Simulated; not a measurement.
**Chalcopyrite AgGaSe₂**

The numbers are results of PBEsol (PAW), not measurements.

Settings: plane-wave cutoff 520 eV, 8×8×8 k mesh, Fermi–Dirac smearing 0.01 eV, no spin polarisation, scalar-relativistic PAW data made under PBE.

Cell (relaxed at this level):

```
CELL_PARAMETERS angstrom
     -2.95816     2.95816     5.55179
      2.95816    -2.95816     5.55179
      2.95816     2.95816    -5.55179
ATOMIC_POSITIONS crystal
  Ga 0.50000 0.50000 0.00000
  Ga 0.25000 0.75000 0.50000
  Ag 0.00000 0.00000 0.00000
  Ag 0.75000 0.25000 0.50000
  Se 0.87500 0.84991 0.47491
  Se 0.15009 0.62500 0.02509
  Se 0.37500 0.40009 0.52509
  Se 0.59991 0.12500 0.97491
```

```json
{
 "bulk_modulus": "60.3 GPa",
 "band_gap": "0.23 eV",
 "pressure derivative B′ of the bulk modulus": "4.8"
}
```

Measured, for comparison: band gap 1.83 eV (temperature not stated, not corrected to a static lattice, direct or pseudo-direct at Γ; as tabulated in Ghosh et al. (2024), arXiv:2401.16805).

Note: the bulk modulus comes from volumes at which shape and atoms were relaxed.

Spin–orbit coupling is not included.

Static lattice: no zero-point or thermal effects.

The result took roughly 40 core-minutes.
